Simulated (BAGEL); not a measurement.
# NOF (SMILES O=NF) at B3LYP/def2-TZVPP (density fitting with cc-pvqz-jkfit)

What is the energy change on altering one bond length of NOF at B3LYP/def2-TZVPP (density fitting with cc-pvqz-jkfit)? 

Program for the calculation: BAGEL 1.2.2.

4 further runs of the same task are left out: 1 that didn't finish, 3 set aside as unsound or not needed. Runs told in other sessions of the task aren't counted.

**Experimental background.**

From NIST CCCBDB; in doubt, as an older value, an estimate or one at odds with other calculations, for the gas: dipole moment 1.81 D.

How close the calculation comes is told below.

### 1 The molecule

The species is NOF (3 atoms), meant as a singlet with charge 0. SMILES: `O=NF`. The coordinates come from a PBE0-D4/def2-TZVP relaxation.

Bond lengths: O1–N2 1.127 Å, N2–F3 1.483 Å. Angles: O1–N2–F3 110.4°.

### 2 The energy at B3LYP/def2-TZVPP (density fitting with cc-pvqz-jkfit)

File job.json:

```json
{ "bagel" : [

{
  "title" : "molecule",
  "basis" : "tzvpp",
  "df_basis" : "cc-pvqz-jkfit",
  "angstrom" : true,
  "geometry" : [
    { "atom" : "O", "xyz" : [       0.868350,       0.242970,       0.504740 ] },
    { "atom" : "N", "xyz" : [       0.148930,      -0.482540,       0.029910 ] },
    { "atom" : "F", "xyz" : [      -1.017290,       0.239580,      -0.534650 ] }
  ]
},

{ "title" : "ks", "xc_func" : "b3lyp", "charge" : 0 },

{ "title" : "print", "file" : "orbitals.molden", "orbitals" : true }

]}
```

Launch:

```sh
$ BAGEL_NUM_THREADS=1 BAGEL job.json > job.out
```

Output:

```text
* using 1 threads per process

  ===============================================================
  ===============================================================

  *** Geometry ***

  { "atom" : "O", "xyz" : [      1.640944,      0.459147,      0.953820 ] },
  { "atom" : "N", "xyz" : [      0.281437,     -0.911868,      0.056522 ] },
  { "atom" : "F", "xyz" : [     -1.922399,      0.452741,     -1.010342 ] },

  Number of auxiliary basis functions:      318

  Since a DF basis is specified, we compute 2- and 3-index integrals:
    o Being stored without compression. Storage requirement is 0.022 GB

  Number of basis functions:       93
  Number of electrons      :       24

    * METHOD: MOLECULE                             0.11

  *** Kohn-Sham DFT ***

    * Removing 3598 points whose weight is below 1.00e-10
    * Grid points: 41120

  === Nuclear Repulsion ===
    66.4729216950

       - DIIS with orbital gradients will be used.

  === KS iteration (b3lyp / tzvpp) ===
      0       -204.86728406          0.21228077           0.13
      1       -202.92363758          0.18037037           0.10
      2       -213.10711152          0.19085238           0.10
      3       -228.07014634          0.07222363           0.09
      4       -227.27870094          0.09468326           0.10
      5       -229.74335515          0.01575449           0.11
      6       -229.72696560          0.01703864           0.10
      7       -229.81386415          0.00249266           0.10
      8       -229.81521228          0.00067993           0.10
      9       -229.81535050          0.00011397           0.10
     10       -229.81535520          0.00002066           0.09
     11       -229.81535542          0.00000354           0.10
     12       -229.81535542          0.00000231           0.10
     13       -229.81535542          0.00000075           0.10
     14       -229.81535542          0.00000006           0.10
     15       -229.81535542          0.00000003           0.09
     16       -229.81535542          0.00000001           0.09
    * SCF iteration converged.

    * Permanent dipole moment:
           (   -0.466793,     0.154605,    -0.240503) a.u.

    * METHOD: KS                                   1.88

    * METHOD: PRINT                                0.02

  ===============================================================
```

Run time: 2.1 s. Hardware: 1 thread of Arm Neoverse V1, shared host; peak memory 0.21 GiB.

### 3 The distorted shape

File input.json:

```json
{ "bagel": [

{
  "title": "molecule",
  "basis": "tzvpp",
  "df_basis": "cc-pvqz-jkfit",
  "angstrom": true,
  "geometry": [
    { "atom": "O", "xyz": [    1.801337,   -0.334733,    0.956393 ] },
    { "atom": "N", "xyz": [    1.081917,   -1.060243,    0.481563 ] },
    { "atom": "F", "xyz": [   -1.017290,    0.239580,   -0.534650 ] }
  ]
},
{ "title": "ks", "xc_func": "b3lyp" },
{ "title": "print", "file": "orbitals.molden", "orbitals": true }

]}
```

Launch:

```sh
$ BAGEL_NUM_THREADS=1 BAGEL input.json > input.out
```

Output:

```text
* using 1 threads per process

  ===============================================================
  ===============================================================

  *** Geometry ***

  { "atom" : "O", "xyz" : [      3.404034,     -0.632554,      1.807321 ] },
  { "atom" : "N", "xyz" : [      2.044527,     -2.003569,      0.910022 ] },
  { "atom" : "F", "xyz" : [     -1.922399,      0.452741,     -1.010342 ] },

  Number of auxiliary basis functions:      318

  Since a DF basis is specified, we compute 2- and 3-index integrals:
    o Being stored without compression. Storage requirement is 0.022 GB

  Number of basis functions:       93
  Number of electrons      :       24

    * METHOD: MOLECULE                             0.11

  *** Kohn-Sham DFT ***

    * Removing 2684 points whose weight is below 1.00e-10
    * Grid points: 42034

  === Nuclear Repulsion ===
    50.5477780665

       - DIIS with orbital gradients will be used.

  === KS iteration (b3lyp / tzvpp) ===
      0       -201.40192574          0.20001824           0.12
      1       -196.70830350          0.20145203           0.11
      2       -207.96662726          0.16976534           0.10
      3       -229.37615104          0.03008178           0.10
      4       -223.06157030          0.07044911           0.10
      5       -229.65106439          0.01222838           0.10
      6       -226.11593601          0.08725080           0.10
      7       -227.99036153          0.07429589           0.10
      8       -229.62717700          0.01668601           0.10
      9       -229.70261818          0.00949636           0.10
     10       -229.72150057          0.00383291           0.10
     11       -229.72723694          0.00168710           0.10
     12       -229.72823551          0.00031576           0.10
     13       -229.72830005          0.00005268           0.11
     14       -229.72831599          0.00005014           0.11
     15       -229.72832214          0.00002517           0.10
     16       -229.72832270          0.00000479           0.10
     17       -229.72832271          0.00000363           0.10
     18       -229.72832271          0.00000220           0.10
     19       -229.72832272          0.00000030           0.10
     20       -229.72832272          0.00000027           0.10
     21       -229.72832272          0.00000010           0.11
     22       -229.72832272          0.00000003           0.11
     23       -229.72832272          0.00000003           0.10
     24       -229.72832272          0.00000004           0.10
     25       -229.72832272          0.00000001           0.10
     26       -229.72832272          0.00000001           0.10
     27       -229.72832272          0.00000000           0.10
    * SCF iteration converged.

    * Permanent dipole moment:
           (   -2.158389,     0.856441,    -1.096746) a.u.

    * METHOD: KS                                   2.98

    * METHOD: PRINT                                0.02

  ===============================================================
```

Wall time 3.3 s (1 thread of Arm Neoverse V1, shared host); peak memory 0.21 GiB.

### 4 Summary of results

At B3LYP/def2-TZVPP (density fitting with cc-pvqz-jkfit):

| quantity | value |
| --- | --- |
| first shape: total energy | -229.81536 Eh |
| first shape: dipole moment | 1.39 D |
| first shape: HOMO energy | -9.57 eV |
| first shape: LUMO energy | -3.62 eV |
| first shape: HOMO–LUMO gap | 5.95 eV |
| distorted shape: total energy | -229.72832 Eh |
| distorted shape: dipole moment | 6.53 D |
| distorted shape: HOMO energy | -7.95 eV |
| distorted shape: LUMO energy | -5.95 eV |
| distorted shape: HOMO–LUMO gap | 2.00 eV |
| energy change with the N2–F3 bond stretched from 1.483 to 2.670 Å | 2.368 eV |

**Reading.** One bond (distorted shape) is far stretched, which a spin-restricted single reference describes badly; a broken-symmetry solution may lie lower. With the N2–F3 bond stretched from 1.483 to 2.670 Å the energy rises by 2.37 eV (229 kJ/mol). The first shape isn't relaxed at this level, so the change isn't measured from a minimum. A restricted reference can't describe the breaking bond well at this length. The measured dipole moment is 1.81 D (NIST CCCBDB; in doubt, as an older value, an estimate or one at odds with other calculations); the computed value is 0.42 D (23 %) too low.
